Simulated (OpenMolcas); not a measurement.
**A workflow on NO (nitric oxide)**

We compute the energy (doublet NO, ROHF/ANO-R1), then a single-point energy (doublet NO, CASSCF(7,7)/ANO-R1), then a single-point energy (doublet NO, CASPT2(7,7)/ANO-R1), then the energy (doublet NO, CASPT2(7,7)/ANO-R1) of NO. 

The calculation is run with OpenMolcas 26.06.

1 further run of the same task is left out (set aside as unsound or not needed).

**What is known from experiment.**

Nitric oxide is a stable gaseous radical with a regular $^2\Pi$ ground state, the $^2\Pi_{1/2}$ component lying below $^2\Pi_{3/2}$ [1]. Its electric dipole moment is small, $0.15872 \pm 0.00002$ D, a value quoted from earlier work [1].

The rotational and fine-structure constants come from high-resolution spectroscopy, with $1\sigma$ uncertainties. A joint fit to several isotopologues gives $Y_{01} = 51111.1842 \pm 0.0011$ MHz for $^{14}$N$^{16}$O [1]. This Dunham coefficient is close to, but not identical with, the Born–Oppenheimer equilibrium rotational constant. The same fit gives an equilibrium spin-orbit constant of $3695477.03 \pm 0.21$ MHz [1]. For $^{14}$N$^{18}$O in its vibrational ground state, terahertz measurements at room temperature on gas enriched to 97% in $^{18}$O give $3691991.767 \pm 0.053$ MHz [1]. The two differ by about 3485 MHz, mostly because the second is averaged over zero-point vibration; a calculation at the equilibrium bond length is therefore better compared with the first.

The magnetic hyperfine constants of $^{14}$N, measured in $^{14}$N$^{18}$O ($v=0$), are $a = 84.214 \pm 0.039$ MHz for the nuclear spin-orbital term, $b_F = 22.425 \pm 0.14$ MHz for the Fermi contact term, and $c = -58.871 \pm 0.2$ MHz and $d = 112.585 \pm 0.011$ MHz for the dipolar terms [1]. For $^{17}$O, the joint fit gives $a = -173.0583 \pm 0.01$ MHz, $b_F = -35.460 \pm 0.11$ MHz, $c = 92.871 \pm 0.17$ MHz and $d = -206.1216 \pm 0.007$ MHz [1]. All four signs are reversed between the nuclei, as their magnetic moments have opposite signs.

The quadrupole coupling constants of $^{14}$N in $^{14}$N$^{18}$O are $eQq_1 = -1.837 \pm 0.027$ MHz (axial) and $eQq_2 = 23.76 \pm 0.74$ MHz (perpendicular) [1]. The corresponding $^{17}$O values are $-1.425 \pm 0.047$ MHz and $-30.02 \pm 1.6$ MHz [1].

At the nitrogen K-edge, the static soft X-ray absorption spectrum of the gas, recorded with a high-harmonic source, has a strong peak at 399.8 eV and weak peaks around 407.5 eV [2]. They are assigned, with the help of ab initio calculations, to excitation of a nitrogen 1s electron into the $2\pi$ orbital and into Rydberg orbitals, respectively [2]. The measured spectrum agrees well with a synchrotron reference [2].

Sources

[1] "Terahertz spectroscopy of N$^{18}$O and isotopic invariant fit of several nitric oxide isotopologs" (2014, arXiv:1412.4974)
[2] "Real-time observation of electronic, vibrational, and rotational dynamics in nitric oxide with attosecond soft X-ray pulses at 400 eV" (2019, arXiv:1904.10456)

The runs below aren't set against these values.

## (1) The system as given

NO: 2 atoms, total charge 0, spin state doublet. As SMILES, `[N]=O`. Geometry: relaxed at PBE0-D4/def2-TZVP.

Bond lengths: N1–O2 1.140 Å.

## (2) The energy at ROHF/ANO-R1 (sfX2C, RICD fitting, scramble 0.25) (run 1)

Input file struct.xyz:

```xyz
2

N     -0.483620     0.177030    -0.243990
O      0.483620    -0.177030     0.243990
```

Input file step1.inp:

```
>>> EXPORT MOLCAS_PRINT=2

&GATEWAY
  Coord = struct.xyz
  Basis = ANO-R1
  Group = NoSym
  RICD

&SEWARD

&SCF
  UHF
  Spin = 2
  Scramble = 0.25
  PrOrbitals = 1 1

&RASSCF
  FileOrb = $Project.UnaOrb
  Spin = 2
  Nactel = 1 0 0
  Inactive = 7
  Ras2 = 1
  OutOrbitals = Canonical
  OrbListing = Nothing
```

Run with:

```bash
export MOLCAS_MEM=1860
pymolcas step1.inp > step1.log
```

What it wrote (excerpt; [...] marks lines left out):

```text
--- Start Module: gateway ---
[...]
--- Stop Module: gateway /rc=_RC_ALL_IS_WELL_ ---
[...]
      Basis functions           28
[...]
--- Start Module: scf ---
[...]
       Convergence after  19 Iterations
[...]
::    Total SCF energy                               -129.3604705319
[...]
      Total spin, S                                     0.5138413097
[...]
--- Stop Module: scf /rc=_RC_ALL_IS_WELL_ ---
--- Start Module: rasscf ---
[...]
      Number of active orbitals                  1
[...]
      Spin quantum number                      0.5
[...]
      Active orbitals                            1
[...]
      Number of CSFs                             1
[...]
      Number of root(s) required                 1
[...]
      Convergence after  8 iterations
[...]
      printout of CI-coefficients larger than  0.05 for root  1
      energy=    -129.353367
      conf/sym  1     Coeff  Weight
             1  u   1.00000 1.00000
      Natural orbitals and occupation numbers for root  1
      sym 1:   1.000000
      ************************************************************************************************************************
      *                                                    Final results                                                     *
[...]
::    RASSCF root number  1 Total energy:   -129.35336689
[...]
      Total electronic charge=   15.000000
      Total            charge=   -0.000000
[...]
      Dipole Moment (debye):
      Origin of the operator (angstrom)=    0.0321   -0.0118    0.0162
                   X= -2.7649E-01               Y=  1.0121E-01               Z= -1.3949E-01           Total=  3.2581E-01
      Quadrupole Moment (debye*angstrom):
[...]
--- Stop Module: rasscf /rc=_RC_ALL_IS_WELL_ ---
[...]
```

It took 2 s on 1 thread of Intel Xeon 6975P-C (Granite Rapids), shared host; peak memory 0.081 GiB.

## (3) The energy at CASSCF(7,7)/ANO-R1 (sfX2C, RICD fitting) (run 2)

struct.xyz is that of step 2.

Input file step2.input:

```
* NO CASSCF
&GATEWAY
Coord = struct.xyz
Basis = ANO-R1
Group = NoSym
RICD
&SEWARD
&RASSCF
FileOrb = $CurrDir/step1.RasOrb
Spin = 2
Nactel = 7 0 0
Inactive = 4
Ras2 = 7
OrbListing = Nothing
OrbAppear = Compact
```

Run with:

```bash
export MOLCAS_MEM=1860
pymolcas step2.input > step2.log
```

What it wrote (excerpt; [...] marks lines left out):

```text
--- Start Module: gateway ---
[...]
--- Stop Module: gateway /rc=_RC_ALL_IS_WELL_ ---
--- Start Module: seward ---
[...]
      Basis functions           28
--- Stop Module: seward /rc=_RC_ALL_IS_WELL_ ---
--- Start Module: rasscf ---
[...]
      Number of active orbitals                  7
[...]
      Spin quantum number                      0.5
[...]
      Active orbitals                            7
[...]
      Number of CSFs                           784
[...]
      Number of root(s) required                 1
[...]
 ###    WARNING: Large orbital rotation.                                     ###
 ###############################################################################
      Molecular orbital  10 of symmetry 1 MO space 2  weight is    0.160198
[...]
      Convergence after 38 iterations
[...]
      printout of CI-coefficients larger than  0.05 for root  1
      energy=    -129.484411
      conf/sym  1111111     Coeff  Weight
             1  222u000   0.97013 0.94116
            23  u2d2u00   0.08126 0.00660
            47  u2u2d00   0.07967 0.00635
            80  220u200   0.13689 0.01874
            91  2uduud0   0.05966 0.00356
           110  202u020   0.05862 0.00344
[...]
      Natural orbitals and occupation numbers for root  1
      sym 1:   1.973518   1.976344   1.933971   1.015621   0.066523   0.024036   0.009987
      ************************************************************************************************************************
      *                                                    Final results                                                     *
[...]
::    RASSCF root number  1 Total energy:   -129.48441088
[...]
      Total electronic charge=   15.000000
      Total            charge=   -0.000000
[...]
      Dipole Moment (debye):
      Origin of the operator (angstrom)=    0.0321   -0.0118    0.0162
                   X=  1.0875E-01               Y= -3.9816E-02               Z=  5.4873E-02           Total=  1.2815E-01
      Quadrupole Moment (debye*angstrom):
[...]
--- Stop Module: rasscf /rc=_RC_ALL_IS_WELL_ ---
[...]
```

Run time: 2.4 s. Hardware: 1 thread of Intel Xeon 6975P-C (Granite Rapids), shared host; peak memory 0.081 GiB.

## (4) The energy at CASPT2(7,7)/ANO-R1 (sfX2C, RICD fitting, ipea shift 0.25 Eh, pt2 variant SS) (run 3)

struct.xyz is that of step 3.

Input file step3.input:

```
&GATEWAY
  Coord=struct.xyz
  Basis=ANO-R1
  Group=NoSym
  RICD

&SEWARD

&RASSCF
  FileOrb=$CurrDir/step2.RasOrb
  Spin=2
  Nactel=7 0 0
  Inactive=4
  Ras2=7
  OrbListing=Nothing
  OrbAppear=Compact

&CASPT2
  Imaginary=0.2
```

Run with:

```bash
export MOLCAS_MEM=1860
pymolcas step3.input > step3.log
```

What it wrote (excerpt; [...] marks lines left out):

```text
--- Start Module: gateway ---
[...]
--- Stop Module: gateway /rc=_RC_ALL_IS_WELL_ ---
[...]
      Basis functions           28
[...]
--- Start Module: rasscf ---
[...]
      Number of active orbitals                  7
[...]
      Spin quantum number                      0.5
[...]
      Active orbitals                            7
[...]
      Number of CSFs                           784
[...]
      Number of root(s) required                 1
[...]
      Convergence after  6 iterations
[...]
      printout of CI-coefficients larger than  0.05 for root  1
      energy=    -129.484411
      conf/sym  1111111     Coeff  Weight
             1  222u000  -0.97013 0.94116
            23  u2d2u00  -0.08126 0.00660
            47  u2u2d00  -0.07967 0.00635
            80  220u200  -0.13689 0.01874
            91  2uduud0  -0.05966 0.00356
           110  202u020  -0.05862 0.00344
[...]
      Natural orbitals and occupation numbers for root  1
      sym 1:   1.973519   1.976344   1.933972   1.015620   0.066523   0.024036   0.009987
      ************************************************************************************************************************
      *                                                    Final results                                                     *
[...]
::    RASSCF root number  1 Total energy:   -129.48441088
[...]
      Total electronic charge=   15.000000
      Total            charge=   -0.000000
[...]
      Dipole Moment (debye):
      Origin of the operator (angstrom)=    0.0321   -0.0118    0.0162
                   X=  1.0875E-01               Y= -3.9808E-02               Z=  5.4864E-02           Total=  1.2814E-01
      Quadrupole Moment (debye*angstrom):
[...]
--- Stop Module: rasscf /rc=_RC_ALL_IS_WELL_ ---
--- Start Module: caspt2 ---
[...]
      E2 (Variational):          -0.1860842496
      Total energy:            -129.6704951256
[...]
      Reference weight:           0.95336
[...]
::    CASPT2 Root  1     Total energy:   -129.67049513
[...]
--- Stop Module: caspt2 /rc=_RC_ALL_IS_WELL_ ---
[...]
```

Wall time 1.8 s (1 thread of Intel Xeon 6975P-C (Granite Rapids), shared host); peak memory 0.081 GiB.

## (5) The distorted shape: a single-point energy at CASPT2(7,7)/ANO-R1 (sfX2C, RICD fitting, ipea shift 0.25 Eh, pt2 variant SS) (run 4)

Input file step4.input:

```
* NO CASPT2

&GATEWAY
  Coord
  2
  angstrom
  N       -0.725438       0.265548      -0.365989
  O        0.483620      -0.177030       0.243990
  Basis=ANO-R1
  Group=NoSym
  RICD

&SEWARD

&RASSCF
  FileOrb=$CurrDir/step2.RasOrb
  Spin=2
  Nactel=7 0 0
  Inactive=4
  Ras2=7
  OrbListing=Nothing
  OrbAppear=Compact

&CASPT2
  Imaginary=0.2
```

Run with:

```bash
export MOLCAS_MEM=1860
pymolcas step4.input > step4.log
```

What it wrote (excerpt; [...] marks lines left out):

```text
--- Start Module: gateway ---
[...]
--- Stop Module: gateway /rc=_RC_ALL_IS_WELL_ ---
[...]
      Basis functions           28
[...]
--- Start Module: rasscf ---
[...]
      Number of active orbitals                  7
[...]
      Spin quantum number                      0.5
[...]
      Active orbitals                            7
[...]
      Number of CSFs                           784
[...]
      Number of root(s) required                 1
[...]
      Convergence after 11 iterations
[...]
      printout of CI-coefficients larger than  0.05 for root  1
      energy=    -129.431135
      conf/sym  1111111     Coeff  Weight
             1  222u000  -0.93127 0.86727
             8  22udu00  -0.07532 0.00567
            23  u2d2u00  -0.11314 0.01280
            30  ud220u0  -0.06509 0.00424
            47  u2u2d00  -0.08605 0.00740
            51  uu220d0  -0.06062 0.00367
[...]
      Natural orbitals and occupation numbers for root  1
      sym 1:   1.953592   1.938213   1.837854   1.031201   0.163684   0.062537   0.012920
      ************************************************************************************************************************
      *                                                    Final results                                                     *
[...]
::    RASSCF root number  1 Total energy:   -129.43113514
[...]
      Total electronic charge=   15.000000
      Total            charge=   -0.000000
[...]
      Dipole Moment (debye):
      Origin of the operator (angstrom)=   -0.0808    0.0296   -0.0407
                   X= -2.5892E-01               Y=  9.4780E-02               Z= -1.3063E-01           Total=  3.0510E-01
      Quadrupole Moment (debye*angstrom):
[...]
--- Stop Module: rasscf /rc=_RC_ALL_IS_WELL_ ---
--- Start Module: caspt2 ---
[...]
      E2 (Variational):          -0.1855092991
      Total energy:            -129.6166444385
[...]
      Reference weight:           0.95086
[...]
::    CASPT2 Root  1     Total energy:   -129.61664444
[...]
--- Stop Module: caspt2 /rc=_RC_ALL_IS_WELL_ ---
[...]
```

Run time: 1.9 s. Hardware: 1 thread of Intel Xeon 6975P-C (Granite Rapids), shared host; peak memory 0.081 GiB.

## (6) The series

```
run                                                                         level  scramble      active rule       partner  energy (Eh)  dipole moment (D) of the reference  wall time
  1                              ROHF/ANO-R1 (sfX2C, RICD fitting, scramble 0.25)      0.25                –          base  -129.353367                                0.33        2 s
  2                                      CASSCF(7,7)/ANO-R1 (sfX2C, RICD fitting)         –  frontier window          base  -129.484411                                0.13      2.4 s
  3  CASPT2(7,7)/ANO-R1 (sfX2C, RICD fitting, ipea shift 0.25 Eh, pt2 variant SS)         –  frontier window          base  -129.670495                                0.13      1.8 s
  4  CASPT2(7,7)/ANO-R1 (sfX2C, RICD fitting, ipea shift 0.25 Eh, pt2 variant SS)         –  frontier window  N1–O2 1.42 Å  -129.616644                                0.31      1.9 s
```

## (7) Outcome

```
                                       quantity          value
                  distorted shape: total energy  -129.61664 Eh
distorted shape: dipole moment (CASSCF density)         0.31 D
```

Below the ROHF energy at the same shape and in the same basis (ANO-R1): CASSCF(7,7) -131.0 mEh; CASPT2(7,7) -317.1 mEh. Active-space methods hold only the correlation inside their space unless a perturbation or CI step follows. All runs together took 8.2 s, the longest 2.4 s.
